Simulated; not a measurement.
For chalcopyrite AgAlS2, PBEsol (PAW) gives:

```
Property                                                          Value
---------------------------------------------------------  ------------
equilibrium lattice constant a                                  5.628 Å
lattice parameter c                                            10.449 Å
bulk modulus                                                   74.4 GPa
cohesive energy                                            4.17 eV/atom
band gap at a published cell (atoms relaxed with PBEsol)        1.83 eV
```

Problem. What does r²SCAN (plane waves, PAW) give for the same quantities?

Solution. 
- lattice constant a: 5.733 Å (increases by 1.9 %)
- lattice parameter c: 10.336 Å (falls by 1.1 %)
- bulk modulus: 70.1 GPa (falls by 5.8 %)
- cohesive energy: 4.01 eV/atom (decreases by 0.16 eV/atom)
- band gap at the same published cell (atoms relaxed with PBEsol): 2.50 eV (goes up by 0.67 eV)

For comparison: band gap 3.6 eV (measured, temperature not stated, no zero-point or thermal correction, direct or pseudo-direct at Γ; as tabulated in Ghosh et al. (2024), arXiv:2401.16805).

Changes are worked out from the printed values.

Unless a cell is named, each level is at its own relaxed cell (PBEsol 20.68, r²SCAN 21.23 Å³/atom). The published cell, taken from a band-structure study (arXiv:1011.1463), has 20.71 Å³/atom.

Spin–orbit coupling is included only where a level's name says +SOC; with heavier elements it mostly lowers gaps and can invert bands. Density-functional gaps are differences of (generalised) Kohn–Sham levels.

The program's density-functional and Hartree–Fock values are scalar-relativistic unless marked +SOC, with PAW data made under PBE.
